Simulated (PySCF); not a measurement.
HLi, charge +1, doublet, at the geometry of the source list (a state made from the parent by changing its charge; the spin is typed, not shown lowest); R2SCAN/def2-SVP (PySCF).

Input for PySCF:
```python
from pyscf import gto, scf, dft

mol = gto.Mole()
mol.atom = '''
    Li    0.000000    0.000000    0.820000
    H     0.000000    0.000000   -0.820000
'''
mol.basis = 'def2-svp'
mol.charge = 1
mol.spin = 1
mol.verbose = 5
mol.build()

mf = dft.UKS(mol)
mf.xc = 'r2scan'
mf.kernel()
```

### Question
What does PySCF print? Leave out banner, timings and long lists.

### Answer

```
PySCF version 2.14.0

[INPUT] verbose = 5
[INPUT] max_memory = 4000
[INPUT] num. atoms = 2
[INPUT] num. electrons = 3
[INPUT] charge = 1
[INPUT] spin (= nelec alpha-beta = 2S) = 1
[INPUT] symmetry False subgroup None
[INPUT] Mole.unit = angstrom
[INPUT] Symbol           X                Y                Z      unit          X                Y                Z       unit  Magmom
[...]
[INPUT] ---------------- BASIS SET ----------------
[INPUT] l, kappa, [nprim/nctr], expnt,             c_1 c_2 ...
[INPUT] H
[...]
                                1.9622572         0.13796524
                                0.44453796        0.47831935
[...]
[INPUT] Li
[...]
                                40.069783447      0.047747863215
                                9.0559944389      0.20268796111
                                2.4503009051      0.48606574817
                                0.72209571855     0.43626977955
[...]
                                0.3                  1
[...]
nuclear repulsion = 0.968007093146342
number of shells = 8
number of NR pGTOs = 23
number of NR cGTOs = 14
basis = def2-svp
ecp = {}

******** <class 'pyscf.dft.uks.UKS'> ********
method = UKS
initial guess = minao
damping factor = 0
level_shift factor = 0
DIIS = <class 'pyscf.scf.diis.CDIIS'>
diis_start_cycle = 1
diis_space = 8
diis_damp = 0
SCF conv_tol = 1e-09
SCF conv_tol_grad = None
SCF max_cycles = 50
direct_scf = True
direct_scf_tol = 1e-13
number electrons alpha = 2  beta = 1
XC library pyscf.dft.libxc version 7.1.2
    S. Lehtola, C. Steigemann, M. J. T. Oliveira, and M. A. L. Marques,  SoftwareX 7, 1–5 (2018)
XC functionals = r2scan
    J. W. Furness, A. D. Kaplan, J. Ning, J. P. Perdew, and J. Sun,  J. Phys. Chem. Lett. 11, 8208–8215 (2020)
    J. W. Furness, A. D. Kaplan, J. Ning, J. P. Perdew, and J. Sun,  J. Phys. Chem. Lett. 11, 9248–9248 (2020)
    J. W. Furness, A. D. Kaplan, J. Ning, J. P. Perdew, and J. Sun,  J. Phys. Chem. Lett. 11, 8208–8215 (2020)
    J. W. Furness, A. D. Kaplan, J. Ning, J. P. Perdew, and J. Sun,  J. Phys. Chem. Lett. 11, 9248–9248 (2020)
radial grids:
    Treutler-Ahlrichs [JCP 102, 346 (1995); DOI:10.1063/1.469408] (M4) radial grids

becke partition: Becke, JCP 88, 2547 (1988); DOI:10.1063/1.454033
pruning grids: <function nwchem_prune>
grids dens level: 3
symmetrized grids: False
atomic radii adjust function: <function treutler_atomic_radii_adjust>
small_rho_cutoff = 0
Set gradient conv threshold to 3.16228e-05
[...]
  0.18032127  0.36680255  0.38675415  0.38675432  0.9137373   1.91653121
  1.92625512  1.92625514]
multiplicity <S^2> = 0.75000306  2S+1 = 2.0000031
nelec by numeric integration = [2.00000031 1.        ]
E1 = -11.011064388208622  E2 = 2.2726268163938688  Ecoul = 4.290311574906694  Exc = -2.017684758512825
cycle= 3 E= -7.77043047866841  delta_E= -1.66e-05  |g|= 0.000359  |ddm|= 0.00708
  alpha mo_energy =
[-2.26179761 -0.60148156 -0.18036155 -0.15204839 -0.15204839 -0.06788524
 -0.03886188  0.19084218  0.32284109  0.32284109  0.37207689  1.05496709
  1.05496709  1.27017371]
  beta  mo_energy =
[-2.25954485 -0.15180111 -0.04568068  0.02281996  0.02281997  0.02570758
  0.17889987  0.36625988  0.38563442  0.38563443  0.91874818  1.8994059
  1.92144447  1.92144603]
multiplicity <S^2> = 0.75000317  2S+1 = 2.0000032
nelec by numeric integration = [2.00000031 1.        ]
E1 = -11.011095507367063  E2 = 2.27265781604211  Ecoul = 4.290368836112926  Exc = -2.0177110200708164
cycle= 4 E= -7.77043059817861  delta_E= -1.2e-07  |g|= 3.14e-05  |ddm|= 0.000747
  alpha mo_energy =
[-2.26182729 -0.60147684 -0.18044833 -0.15203005 -0.15203005 -0.06808
 -0.03930322  0.19068991  0.32280702  0.32280702  0.37209675  1.05497063
  1.05497063  1.27017859]
  beta  mo_energy =
[-2.25958245 -0.15150652 -0.04574895  0.02279232  0.02279234  0.02559875
  0.17881557  0.36628339  0.3856533   0.3856533   0.91983488  1.89717591
  1.92082548  1.92083963]
multiplicity <S^2> = 0.75000318  2S+1 = 2.0000032
nelec by numeric integration = [2.00000031 1.        ]
E1 = -11.011095269305702  E2 = 2.27265757731794  Ecoul = 4.290370867103864  Exc = -2.017713289785924
cycle= 5 E= -7.77043059884142  delta_E= -6.63e-10  |g|= 2.27e-06  |ddm|= 7.99e-05
  alpha mo_energy =
[-2.26182715 -0.60147662 -0.18044331 -0.15202639 -0.15202639 -0.06807661
 -0.03929198  0.19069268  0.32281142  0.32281142  0.37209754  1.05497085
  1.05497085  1.27017895]
  beta  mo_energy =
[-2.25958189 -0.15148466 -0.04573732  0.02279036  0.02279037  0.02559986
  0.17881548  0.36627979  0.3856515   0.3856515   0.91996051  1.89688946
  1.92081296  1.92081414]
multiplicity <S^2> = 0.75000318  2S+1 = 2.0000032
nelec by numeric integration = [2.00000031 1.        ]
E1 = -11.011095075465123  E2 = 2.2726573833694337  Ecoul = 4.290370623843617  Exc = -2.0177132404741833
Extra cycle  E= -7.77043059894935  delta_E= -1.08e-10  |g|= 4.25e-07  |ddm|= 2.98e-06
converged SCF energy = -7.77043059894935  <S^2> = 0.75000318  2S+1 = 2.0000032
```
